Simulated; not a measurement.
# CH₃+ (singlet): from Hartree-Fock to the top rungs at distance C1–H4 = 0.985 Å, cc-pVDZ

How much of the correlation energy of CH₃+ (singlet) does each wave-function method recover here?

The runs use an electronic-structure code, Gaussian basis; cc-pVDZ, core rule «outside noble gas», up to 1 orbitals frozen.

Plan: UHF; CCSD(T) on RHF; BCCD(T) on RHF; CISD; CCSDT(Q) on RHF; CCSDTQ on RHF; CASSCF and MRCISD+Q, 2 electrons in 2 orbitals; CASSCF and NEVPT2, 2 electrons in 2 orbitals; CASSCF and MRCISD+Q, 6 electrons in 7 orbitals; CASSCF and MRCISD+Q(relaxed), 6 electrons in 7 orbitals; CASSCF and NEVPT2, 6 electrons in 7 orbitals; Full CI.

13 further runs of the same task are left out: 6 that didn't finish, 7 set aside as unsound or not needed.

## Step 1: What is computed

The geometry derives from a PBE0/def2-TZVP stationary point (not a proven minimum). One bond is set to the value named and the two fragments are kept rigid.

4 atoms, charge 1, spin multiplicity 1.

Atoms are counted from 1 here; the program's logs count them from 0.

Bond lengths: C1–H2 1.093 Å, C1–H3 1.093 Å, C1–H4 0.985 Å. Angles: H2–C1–H3 120.0°, H2–C1–H4 120.0°, H3–C1–H4 120.0°.

Coordinates:

```xyz
4

C    -0.0035   -0.0063    0.0000
H     1.0896    0.0076   -0.0002
H    -0.5622    0.9334   -0.0028
H    -0.4852   -0.8656    0.0028
```

In the tables R marks a restricted determinant and U an unrestricted one; 'pair' is the active space of 2 electrons in 2 orbitals; 'valence' is the active space of 6 electrons in 7 orbitals; energies count from the table's Hartree-Fock row.

## Step 2: UHF

in.yaml reads:

```yaml
crystal:
  periodic: [false, false, false]
  atoms:
    - {symbol: C, position_ang: [-0.003548, -0.006330, 0.000020]}
    - {symbol: H, position_ang: [1.089604, 0.007567, -0.000213]}
    - {symbol: H, position_ang: [-0.562160, 0.933414, -0.002782]}
    - {symbol: H, position_ang: [-0.485164, -0.865553, 0.002755]}
basis:
  gaussian: {orbitals: cc-pVDZ}
total_charge: 1
magnetization: {spin_polarized: true, initial_magnetization: 0}
hamiltonian: {xc: hf}
output: {orbitals: {seedname: orbitals}}
```

Started as:

```sh
> dft run in.yaml --threads 1 --pin off --events-out ev --progress --plain --max-ram 2393MiB
```

The program printed:

```text
Functional definition: HF
  name "HF"
  cite "Fock, Z. Phys. 61, 126 (1930) doi:10.1007/BF01340294"
  parent pbe
  exchange = exact_x
  correlation = 0
259 factors; integrals over basis functions are off by at most 1.1e-3 eV
mean field evaluation 1: about -1066.9549 eV, gradient 9.1e0 eV
mean field evaluation 2: about -1066.9538 eV, gradient 9.1e0 eV
mean field evaluation 4: about -1067.4021 eV, gradient 4.1e-1 eV
mean field evaluation 8: about -1067.4034 eV, gradient 3.6e-6 eV
mean field -1067.40335254 eV, -39.2263496938 hartree, gradient 3.4e-6 eV, S^2 0.000000; 0 other end points of the search recorded, 0 dependent functions left out
reference -1067.40335254 eV, -39.2263496938 hartree; 4, 4 occupied and 25, 25 virtual orbitals, 259 factors
Total energy: -1067.40335254 eV, -39.2263496938 hartree
```

Wall time 0.12 s (1 thread of Intel Xeon Platinum 8488C, shared host).

From the report: ⟨S²⟩ of the determinant 0.000 (pure singlet: 0.00).

The unrestricted search falls back on the restricted solution.

## Step 3: CCSD(T) on RHF

Changes to in.yaml since step 2:

```diff
@@ -10,4 +10,3 @@
 total_charge: 1
-magnetization: {spin_polarized: true, initial_magnetization: 0}
-hamiltonian: {xc: hf}
-output: {orbitals: {seedname: orbitals}}
+magnetization: {spin_polarized: false}
+correlation: {method: ccsd_t, electrons: outside_noble_gas}
```

Launched as before.

The program printed, cut to the lines that bear on the results:

```text
Functional definition: HF
  name "HF"
  cite "Fock, Z. Phys. 61, 126 (1930) doi:10.1007/BF01340294"
  parent pbe
[...]
259 factors; integrals over basis functions are off by at most 1.1e-3 eV
[...]
mean field -1067.40335254 eV, -39.2263496938 hartree, gradient 1.1e-6 eV, S^2 0.000000; 0 other end points of the search recorded, 0 dependent functions left out
1 core orbitals not correlated: weight in the atoms' cores, before any rotation towards them, 1.000 or more for the frozen orbitals, at most 0.000 for the correlated occupied ones
reference -1067.40335254 eV, -39.2263496938 hartree; 3, 3 occupied and 25, 25 virtual orbitals, 259 factors
second order -2.83732483 eV of doubles, -0.00000000 eV of singles
cycle   1  -3.31544499 eV  change   -4.8e-1 eV  update   3.9e-2
[...]
cycle   7  -3.46943194 eV  change   -3.1e-6 eV  update   3.6e-6
perturbative correction -0.04713301 eV, -0.0017321063 hartree
Total energy: -1070.91991749 eV, -39.3555810723 hartree
```

Run time: 0.15 s. Hardware: 1 thread of Intel Xeon Platinum 8488C, shared host.

From the report: correlation -3.5166 eV; T1 0.004; largest double amplitude 0.06.

## Step 4: BCCD(T) on RHF

Changes to in.yaml since step 3:

```diff
@@ -11,2 +11,2 @@
 magnetization: {spin_polarized: false}
-correlation: {method: ccsd_t, electrons: outside_noble_gas}
+correlation: {method: bccd_t, electrons: outside_noble_gas}
```

Same command.

The program printed, cut to the lines that bear on the results:

```text
Functional definition: HF
  name "HF"
  cite "Fock, Z. Phys. 61, 126 (1930) doi:10.1007/BF01340294"
  parent pbe
[...]
259 factors; integrals over basis functions are off by at most 1.1e-3 eV
[...]
mean field -1067.40335254 eV, -39.2263496938 hartree, gradient 1.1e-6 eV, S^2 0.000000; 0 other end points of the search recorded, 0 dependent functions left out
1 core orbitals not correlated: weight in the atoms' cores, before any rotation towards them, 1.000 or more for the frozen orbitals, at most 0.000 for the correlated occupied ones
reference -1067.40335254 eV, -39.2263496938 hartree; 3, 3 occupied and 25, 25 virtual orbitals, 259 factors
second order -2.83732483 eV of doubles, -0.00000000 eV of singles
cycle   1  -3.31734632 eV  change   -4.8e-1 eV  update   3.9e-2
[...]
cycle   7  -3.46866398 eV  change   -2.6e-6 eV  update   3.2e-6
perturbative correction -0.04788296 eV, -0.0017596662 hartree
Total energy: -1070.91989947 eV, -39.3555804100 hartree
```

Run time: 0.21 s. Hardware: 1 thread of Intel Xeon Platinum 8488C, shared host.

From the report: correlation -3.5165 eV; largest double amplitude 0.06.

## Step 5: CISD

Changes to in.yaml since step 4:

```diff
@@ -10,3 +10,2 @@
 total_charge: 1
-magnetization: {spin_polarized: false}
-correlation: {method: bccd_t, electrons: outside_noble_gas}
+correlation: {active_space: {ras: {orbitals: [3, 0, 25], electrons: 6, max_holes: 2, max_particles: 2}, fixed_orbitals: true}}
```

Launched as before.

The program printed:

```text
Functional definition: HF
  name "HF"
  cite "Fock, Z. Phys. 61, 126 (1930) doi:10.1007/BF01340294"
  parent pbe
  exchange = exact_x
  correlation = 0
259 factors; integrals over basis functions are off by at most 1.1e-3 eV
mean field evaluation 1: about -1066.9549 eV, gradient 1.3e1 eV
mean field evaluation 2: about -1066.9538 eV, gradient 1.3e1 eV
mean field evaluation 4: about -1067.4021 eV, gradient 5.8e-1 eV
mean field evaluation 8: about -1067.4034 eV, gradient 4.6e-7 eV
mean field -1067.40335254 eV, -39.2263496938 hartree, gradient 1.1e-6 eV, S^2 0.000000; 0 other end points of the search recorded, 0 dependent functions left out
reference -1067.40335254 eV, -39.2263496938 hartree; 4, 4 occupied and 25, 25 virtual orbitals, 259 factors
state -1070.78055534 eV, -39.3504596078 hartree
Total energy: -1070.78055534 eV, -39.3504596078 hartree
```

Wall time 0.42 s (1 thread of Intel Xeon Platinum 8488C, shared host).

From the report: 2,272 determinants.

## Step 6: CCSDT(Q) on RHF

Changes to in.yaml since step 5:

```diff
@@ -10,2 +10,3 @@
 total_charge: 1
-correlation: {active_space: {ras: {orbitals: [3, 0, 25], electrons: 6, max_holes: 2, max_particles: 2}, fixed_orbitals: true}}
+magnetization: {spin_polarized: false}
+correlation: {method: ccsdt_q, electrons: outside_noble_gas}
```

Launched as before.

The program printed, cut to the lines that bear on the results:

```text
Functional definition: HF
  name "HF"
  cite "Fock, Z. Phys. 61, 126 (1930) doi:10.1007/BF01340294"
  parent pbe
[...]
515 factors; integrals over basis functions are off by at most 1.6e-7 eV
[...]
mean field -1067.40335620 eV, -39.2263498283 hartree, gradient 1.1e-6 eV, S^2 0.000000; 0 other end points of the search recorded, 0 dependent functions left out
1 core orbitals not correlated: weight in the atoms' cores, before any rotation towards them, 1.000 or more for the frozen orbitals, at most 0.000 for the correlated occupied ones
reference -1067.40335620 eV, -39.2263498283 hartree; 3, 3 occupied and 25, 25 virtual orbitals, 515 factors
second order -2.83733763 eV of doubles, -0.00000000 eV of singles
cycle   1  -3.31543373 eV  change   -4.8e-1 eV  update   4.1e-2
[...]
cycle  11  -3.52543679 eV  change   -2.0e-7 eV  update   2.9e-7
perturbative correction -0.00138820 eV, -0.0000510153 hartree
Total energy: -1070.93018119 eV, -39.3559582561 hartree
```

Run time: 0.6 s. Hardware: 1 thread of Intel Xeon Platinum 8488C, shared host.

From the report: correlation -3.5268 eV; T1 0.004; largest double amplitude 0.06.

## Step 7: CCSDTQ on RHF

Changes to in.yaml since step 6:

```diff
@@ -11,2 +11,2 @@
 magnetization: {spin_polarized: false}
-correlation: {method: ccsdt_q, electrons: outside_noble_gas}
+correlation: {method: ccsdtq, electrons: outside_noble_gas}
```

The command is unchanged.

The program printed, cut to the lines that bear on the results:

```text
Functional definition: HF
  name "HF"
  cite "Fock, Z. Phys. 61, 126 (1930) doi:10.1007/BF01340294"
  parent pbe
[...]
515 factors; integrals over basis functions are off by at most 1.6e-7 eV
[...]
mean field -1067.40335620 eV, -39.2263498283 hartree, gradient 1.1e-6 eV, S^2 0.000000; 0 other end points of the search recorded, 0 dependent functions left out
1 core orbitals not correlated: weight in the atoms' cores, before any rotation towards them, 1.000 or more for the frozen orbitals, at most 0.000 for the correlated occupied ones
reference -1067.40335620 eV, -39.2263498283 hartree; 3, 3 occupied and 25, 25 virtual orbitals, 515 factors
second order -2.83733763 eV of doubles, -0.00000000 eV of singles
cycle   1  -3.31543373 eV  change   -4.8e-1 eV  update   4.1e-2
[...]
cycle  11  -3.52704035 eV  change    1.6e-7 eV  update   4.2e-7
Total energy: -1070.93039655 eV, -39.3559661706 hartree
```

It took 5.5 s on 1 thread of Intel Xeon Platinum 8488C, shared host.

From the report: correlation -3.5270 eV; T1 0.004; largest double amplitude 0.06.

## Step 8: CASSCF and MRCISD+Q, 2 electrons in 2 orbitals

Changes to in.yaml since step 7:

```diff
@@ -10,3 +10,2 @@
 total_charge: 1
-magnetization: {spin_polarized: false}
-correlation: {method: ccsdtq, electrons: outside_noble_gas}
+correlation: {method: fic_mrcisd_q, electrons: outside_noble_gas, active_space: {window: {electrons: 2, orbitals: 2}}}
```

Same command.

The program printed, cut to the lines that bear on the results:

```text
Functional definition: HF
  name "HF"
  cite "Fock, Z. Phys. 61, 126 (1930) doi:10.1007/BF01340294"
  parent pbe
[...]
259 factors; integrals over basis functions are off by at most 1.1e-3 eV
[...]
mean field -1067.40335254 eV, -39.2263496938 hartree, gradient 1.1e-6 eV, S^2 0.000000; 0 other end points of the search recorded, 0 dependent functions left out
reference -1067.40335254 eV, -39.2263496938 hartree; 4, 4 occupied and 25, 25 virtual orbitals, 259 factors
state -1067.83009208 eV, -39.2420320828 hartree
contracted CI cycle   1: correlation 0.00000000 eV, 0.0000000000 hartree, residual 1.54e1 eV
contracted CI cycle   2: correlation -2.89205690 eV, -0.1062811306 hartree, residual 2.59e0 eV
contracted CI cycle   3: correlation -2.97580552 eV, -0.1093588358 hartree, residual 6.07e-1 eV
contracted CI cycle   4: correlation -2.98093713 eV, -0.1095474191 hartree, residual 1.64e-1 eV
contracted CI cycle   5: correlation -2.98143182 eV, -0.1095655984 hartree, residual 7.06e-2 eV
contracted CI cycle   6: correlation -2.98152794 eV, -0.1095691309 hartree, residual 2.72e-2 eV
contracted CI cycle   7: correlation -2.98153871 eV, -0.1095695267 hartree, residual 8.33e-3 eV
contracted CI cycle   8: correlation -2.98153973 eV, -0.1095695640 hartree, residual 2.69e-3 eV
contracted CI cycle   9: correlation -2.98153983 eV, -0.1095695679 hartree, residual 7.51e-4 eV
state -1067.83009208 eV, -39.2420320828 hartree; corrected -1070.94146159 eV, -39.3563728031 hartree
Total energy: -1070.94146159 eV, -39.3563728031 hartree
```

Wall time 0.33 s (1 thread of Intel Xeon Platinum 8488C, shared host).

From the report: 4 determinants; active occupations 1.98, 0.02.

## Step 9: CASSCF and NEVPT2, 2 electrons in 2 orbitals

Changes to in.yaml since step 8:

```diff
@@ -10,2 +10,2 @@
 total_charge: 1
-correlation: {method: fic_mrcisd_q, electrons: outside_noble_gas, active_space: {window: {electrons: 2, orbitals: 2}}}
+correlation: {method: sc_nevpt2, electrons: outside_noble_gas, active_space: {window: {electrons: 2, orbitals: 2}}}
```

Same command.

The program printed:

```text
Functional definition: HF
  name "HF"
  cite "Fock, Z. Phys. 61, 126 (1930) doi:10.1007/BF01340294"
  parent pbe
  exchange = exact_x
  correlation = 0
259 factors; integrals over basis functions are off by at most 1.1e-3 eV
mean field evaluation 1: about -1066.9549 eV, gradient 1.3e1 eV
mean field evaluation 2: about -1066.9538 eV, gradient 1.3e1 eV
mean field evaluation 4: about -1067.4021 eV, gradient 5.8e-1 eV
mean field evaluation 8: about -1067.4034 eV, gradient 4.6e-7 eV
mean field -1067.40335254 eV, -39.2263496938 hartree, gradient 1.1e-6 eV, S^2 0.000000; 0 other end points of the search recorded, 0 dependent functions left out
reference -1067.40335254 eV, -39.2263496938 hartree; 4, 4 occupied and 25, 25 virtual orbitals, 259 factors
state -1067.83009208 eV, -39.2420320828 hartree
state -1067.83009208 eV, -39.2420320828 hartree; corrected -1070.25844974 eV, -39.3312725806 hartree
Total energy: -1070.25844974 eV, -39.3312725806 hartree
```

Run time: 0.27 s. Hardware: 1 thread of Intel Xeon Platinum 8488C, shared host.

From the report: 4 determinants; active occupations 1.98, 0.02.

(Part 1 of 2 ends here.)
